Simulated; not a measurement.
With the unnamed program at the r²SCAN+D4 level (PAW), Pt in the fcc (Cu type) structure (Fm-3m) relaxes to a = 3.930 Å. Pt has 12 nearest neighbours from 2.78 Å (cuboctahedral).

Electronic character: metallic (no gap).

Measured, for comparison: a (Å) 3.913 [static lattice; 0 K; as given in Daniel Mejia-Rodriguez, S. B. Trickey, Physical review. B. (2018), arXiv:1807.09216] against 3.930. The calculation is for a static lattice.

Symmetry was held in the r²SCAN+D4 relaxation. The run is not spin-polarised. The pairwise dispersion correction was not fitted to metals. Scalar-relativistic: spin–orbit coupling is off unless named, which matters more the heavier the elements.

Potentials: the later of the program's two PAW sets.
